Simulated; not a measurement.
# BH2+ (triplet): one geometry, many settings at distance B1–H2 = 1.572 Å

What do other methods and options give for BH2+ (triplet) at this geometry, and how long do they take?

Method: the settings change from run to run; program: unnamed code, Gaussian basis.

12 further runs of the same task are left out: 9 that didn't finish, 3 set aside as unsound or not needed.

### 1 What is computed

The geometry derives from a PBE0/def2-TZVP stationary point (not a proven minimum). One bond is set to the value named and the two fragments are kept rigid.

3 atoms, charge 1, spin multiplicity 3.

Atoms are counted from 1 here; the program's logs count them from 0.

Bond lengths: B1–H3 1.291 Å.

Geometry (Å):

```xyz
3
charge 1, multiplicity 3
B     0.00000   -0.01216   -0.18782
H     0.00000    0.85314    1.12460
H     0.00000   -0.72271    0.88990
```

### 2 CCSDT(Q)/B on UHF/6-31G*

The input, in.yaml:

```yaml
crystal:
  periodic: [false, false, false]
  atoms:
    - {symbol: B, position_ang: [0.000000, -0.012159, -0.187818]}
    - {symbol: H, position_ang: [0.000000, 0.853136, 1.124602]}
    - {symbol: H, position_ang: [0.000000, -0.722715, 0.889904]}
basis:
  gaussian: {orbitals: "6-31G*"}
total_charge: 1
magnetization: {spin_polarized: true, initial_magnetization: 2}
correlation: {method: ccsdt_q_b, electrons: outside_noble_gas, diis_vectors: 1}
accuracy: high
scf: {omitted_lower_state_checks: [cluster_reference]}
```

On the command line:

```sh
$ dft run in.yaml --threads 1 --pin off --events-out ev --progress --plain --max-ram 2393MiB
```

What it wrote (excerpt; [...] marks lines left out):

```text
Functional definition: HF
  name "HF"
  cite "Fock, Z. Phys. 61, 126 (1930) doi:10.1007/BF01340294"
  parent pbe
[...]
348 factors; integrals over basis functions are off by at most 2.7e-9 eV
[...]
mean field -688.86815974 eV, -25.3154379390 hartree, gradient 1.6e-8 eV, S^2 2.016451; 0 other end points of the search recorded, 0 dependent functions left out
1 core orbitals not correlated: weight in the atoms' cores, before any rotation towards them, 1.000 or more for the frozen orbitals, at most 0.000 for the correlated occupied ones
reference -688.86815974 eV, -25.3154379390 hartree; 3, 1 occupied and 15, 17 virtual orbitals, 348 factors
second order -0.98475132 eV of doubles, -0.00000000 eV of singles
cycle   1  -1.24142434 eV  change   -2.6e-1 eV  update   4.9e-2
[...]
cycle  31  -1.46929379 eV  change   1.7e-10 eV  update  2.0e-10
perturbative correction -0.00011806 eV, -0.0000043386 hartree
Total energy: -690.33757160 eV, -25.3694378285 hartree
Checks for a lower state left out: cluster_reference
```

Run time: 1.4 s. Hardware: 1 thread of Intel Xeon Platinum 8259CL at 2.50GHz, shared host.

From the report: ⟨S²⟩ of the determinant 2.016 (pure triplet: 2.00); correlation -1.4694 eV; T1 0.024; largest double amplitude 0.09.

### 3 CASSCF(2,5)/6-31++G**

The input, in.yaml:

```yaml
crystal:
  periodic: [false, false, false]
  atoms:
    - {symbol: B, position_ang: [0.000000, -0.012159, -0.187818]}
    - {symbol: H, position_ang: [0.000000, 0.853136, 1.124602]}
    - {symbol: H, position_ang: [0.000000, -0.722715, 0.889904]}
basis:
  gaussian: {orbitals: "6-31++G**", point_charges: [{charge: 0.50, position_ang: [3.187, -0.830, 0.553]}]}
total_charge: 1
magnetization: {spin_polarized: false, initial_magnetization: 2}
correlation: {active_space: {window: {electrons: 2, orbitals: 5}, states: [{multiplicity: 3, weights: [1, 1, 0.5]}], root: 0}}
```

Same command.

What it wrote:

```text
Functional definition: HF
  name "HF"
  cite "Fock, Z. Phys. 61, 126 (1930) doi:10.1007/BF01340294"
  parent pbe
  exchange = exact_x
  correlation = 0
514 factors; integrals over basis functions are off by at most 2.0e-7 eV
mean field evaluation 1: about -686.0575 eV, gradient 6.3e0 eV
mean field evaluation 2: about -686.0592 eV, gradient 6.3e0 eV
mean field evaluation 4: about -686.7378 eV, gradient 9.4e-1 eV
mean field evaluation 8: about -686.7582 eV, gradient 6.5e-3 eV
mean field -686.75824579 eV, -25.2379000312 hartree, gradient 8.3e-6 eV, S^2 2.000000; 0 other end points of the search recorded, 0 dependent functions left out
reference -686.75824579 eV, -25.2379000312 hartree; 4, 2 occupied and 27, 29 virtual orbitals, 514 factors
state -686.77714542 eV, -25.2385945800 hartree
state -683.22429905 eV, -25.1080298840 hartree
state -682.43820379 eV, -25.0791414161 hartree
Total energy: -686.77714542 eV, -25.2385945800 hartree
```

Wall time 0.57 s (1 thread of Intel Xeon Platinum 8259CL at 2.50GHz, shared host).

From the report: 25 determinants; active occupations (of the averaged states) 0.80, 0.60, 0.60, 0.00, 0.00.

### 4 BCCD(T) on UHF/STO-3G

The input, in.yaml:

```yaml
crystal:
  periodic: [false, false, false]
  atoms:
    - {symbol: B, position_ang: [0.000000, -0.012159, -0.187818]}
    - {symbol: H, position_ang: [0.000000, 0.853136, 1.124602]}
    - {symbol: H, position_ang: [0.000000, -0.722715, 0.889904]}
basis:
  gaussian: {orbitals: STO-3G}
total_charge: 1
magnetization: {spin_polarized: true, initial_magnetization: 2}
correlation: {method: bccd_t, electrons: all}
```

Same command.

What it wrote (excerpt; [...] marks lines left out):

```text
Functional definition: HF
  name "HF"
  cite "Fock, Z. Phys. 61, 126 (1930) doi:10.1007/BF01340294"
  parent pbe
[...]
85 factors; integrals over basis functions are off by at most 1.3e-5 eV
[...]
mean field -680.45743872 eV, -25.0063496425 hartree, gradient 9.4e-7 eV, S^2 2.017954; 0 other end points of the search recorded, 0 dependent functions left out
reference -680.45743872 eV, -25.0063496425 hartree; 4, 2 occupied and 3, 5 virtual orbitals, 85 factors
second order -0.57315527 eV of doubles, -0.00000000 eV of singles
cycle   1  -0.81124926 eV  change   -2.4e-1 eV  update   5.0e-2
[...]
cycle  11  -1.03336450 eV  change   -3.1e-6 eV  update   1.4e-6
perturbative correction -0.00906138 eV, -0.0003329997 hartree
Total energy: -681.49986461 eV, -25.0446580872 hartree
```

Wall time 0.24 s (1 thread of Intel Xeon Platinum 8259CL at 2.50GHz, shared host).

From the report: ⟨S²⟩ of the determinant 2.018 (pure triplet: 2.00); correlation -1.0424 eV; largest double amplitude 0.10.

### 5 NEVPT2(4,8)/def2-SVPD

The input, in.yaml:

```yaml
crystal:
  periodic: [false, false, false]
  atoms:
    - {symbol: B, position_ang: [0.000000, -0.012159, -0.187818]}
    - {symbol: H, position_ang: [0.000000, 0.853136, 1.124602]}
    - {symbol: H, position_ang: [0.000000, -0.722715, 0.889904]}
basis:
  gaussian: {orbitals: def2-SVPD}
total_charge: 1
magnetization: {spin_polarized: false, initial_magnetization: 2}
correlation: {method: sc_nevpt2, electrons: outside_noble_gas, active_space: {window: {electrons: 4, orbitals: 8}}}
```

The command is unchanged.

What it wrote:

```text
Functional definition: HF
  name "HF"
  cite "Fock, Z. Phys. 61, 126 (1930) doi:10.1007/BF01340294"
  parent pbe
  exchange = exact_x
  correlation = 0
362 factors; integrals over basis functions are off by at most 1.5e-3 eV
mean field evaluation 1: about -687.6725 eV, gradient 6.2e0 eV
mean field evaluation 2: about -687.6724 eV, gradient 6.2e0 eV
mean field evaluation 4: about -688.3565 eV, gradient 8.6e-1 eV
mean field evaluation 8: about -688.3748 eV, gradient 5.8e-3 eV
mean field -688.37482566 eV, -25.2973082458 hartree, gradient 4.1e-6 eV, S^2 2.000000; 0 other end points of the search recorded, 0 dependent functions left out
reference -688.37482566 eV, -25.2973082458 hartree; 4, 2 occupied and 32, 34 virtual orbitals, 362 factors
state -689.73429346 eV, -25.3472677661 hartree
state -689.73429346 eV, -25.3472677661 hartree; corrected -690.08800683 eV, -25.3602664927 hartree
Total energy: -690.08800683 eV, -25.3602664927 hartree
```

Run time: 2.4 s. Hardware: 1 thread of Intel Xeon Platinum 8259CL at 2.50GHz, shared host.

From the report: 490 determinants; active occupations 1.95, 1.00, 0.99, 0.03, 0.02, 0.01, 0.01, 0.00.

### 6 CCSD(T) on UHF/cc-pVTZ

The input, in.yaml:

```yaml
crystal:
  periodic: [false, false, false]
  atoms:
    - {symbol: B, position_ang: [0.000000, -0.012159, -0.187818]}
    - {symbol: H, position_ang: [0.000000, 0.853136, 1.124602]}
    - {symbol: H, position_ang: [0.000000, -0.722715, 0.889904]}
basis:
  gaussian: {orbitals: cc-pVTZ}
total_charge: 1
magnetization: {spin_polarized: true, initial_magnetization: 2}
correlation: {method: ccsd_t, electrons: all}
output: {forces: true}
```

Launched as before.

What it wrote (excerpt; [...] marks lines left out):

```text
Functional definition: HF
  name "HF"
  cite "Fock, Z. Phys. 61, 126 (1930) doi:10.1007/BF01340294"
  parent pbe
[...]
328 factors; integrals over basis functions are off by at most 9.4e-4 eV
[...]
mean field -689.28464604 eV, -25.3307435281 hartree, gradient 2.8e-6 eV, S^2 2.017730; 1 other end points of the search recorded, 0 dependent functions left out
determinant -689.28464604 eV, -25.3307435281 hartree, with singles and doubles -691.44553100 eV, -25.4101545855 hartree
determinant -685.90285146 eV, -25.2064648696 hartree, with singles and doubles -687.98379863 eV, -25.2829382676 hartree
reference -689.28464604 eV, -25.3307435281 hartree; 4, 2 occupied and 54, 56 virtual orbitals, 328 factors
second order -1.65307759 eV of doubles, -0.00000000 eV of singles
cycle   1  -2.10911448 eV  change   -3.3e-1 eV  update   1.8e-2
[...]
cycle  10  -2.12587587 eV  change    4.0e-7 eV  update   1.1e-6
perturbative correction -0.04658901 eV, -0.0017121145 hartree
[...]
Total energy: -691.45711092 eV, -25.4105801397 hartree
Atom 0 at     0.000000    -0.012159    -0.187818 Å, force    -0.000000     0.467651     2.135468 eV/Å
Atom 1 at     0.000000     0.853136     1.124602 Å, force     0.000000    -0.676698    -1.383498 eV/Å
Atom 2 at     0.000000    -0.722715     0.889904 Å, force     0.000000     0.209047    -0.751970 eV/Å
Dipole moment:     0.000000     0.050261     0.168178 e Å
```

It took 4.1 s on 1 thread of Intel Xeon Platinum 8259CL at 2.50GHz, shared host.

From the report: ⟨S²⟩ of the determinant 2.018 (pure triplet: 2.00); correlation -2.1725 eV; T1 0.019; largest double amplitude 0.07.

### 7 All runs side by side

| level | correlated | functions | energy (eV) | time |
| --- | --- | --- | --- | --- |
| CCSDT(Q)/B on UHF/6-31G* | outside noble gas | 19 | -690.3376 | 1.4 s |
| CASSCF(2,5)/6-31++G** (lowest root of an average, beside a point charge) |  | 31 | -686.7771 | 0.57 s |
| BCCD(T) on UHF/STO-3G | all | 7 | -681.4999 | 0.24 s |
| NEVPT2(4,8)/def2-SVPD | outside noble gas | 36 | -690.0880 | 2.4 s |
| CCSD(T) on UHF/cc-pVTZ | all | 58 | -691.4571 | 4.1 s |

### 8 Summary of results

| quantity | value |
| --- | --- |
| runs | 5 |
| quickest | BCCD(T) on UHF/STO-3G, 0.24 s |
| slowest | CCSD(T) on UHF/cc-pVTZ, 4.1 s |

Total energies in different bases, with other cores or another treatment of relativity can't be set against each other. CCSD(T) on UHF/cc-pVTZ took 17 times as long as BCCD(T) on UHF/STO-3G; the jobs differ in more than the method.
